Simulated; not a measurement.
C (diamond): measured values beside static-lattice DFT from the program (plane waves, PAW), each functional on its own relaxed cell.

Basis and source of the measured values:
- a, V: static lattice; 0 K; static lattice: zero-point anharmonic expansion removed; as given in Daniel Mejia-Rodriguez, S. B. Trickey, Physical review. B. (2018), arXiv:1807.09216
- gap: 0 K or low temperature; as given in arXiv:1206.3780

| quantity | measured | LDA |
|---|---|---|
| a (Å) | 3.553 | … |
| V (Å³/atom) | 5.61 | … |
| gap (eV) | 5.48 | … |

Task: Some entries are withheld; supply them.

Result: 
- a (Å), LDA: 3.531
- V (Å³/atom), LDA: 5.51
- gap (eV), LDA: 4.17

Errors where the measurement is reduced to the static lattice: a: LDA -0.6 %; V: LDA -1.8 %.

Where the basis is not the static lattice, differences also hold thermal and zero-point effects, which the calculations leave out.

The cell was relaxed under the symmetry of its start.

Potentials: the earlier of the program's two PAW sets. The files were generated under PBE; for other functionals the program regenerates the frozen cores, and for LDA and PBEsol the local potential too.

The program is a plane-wave DFT code.
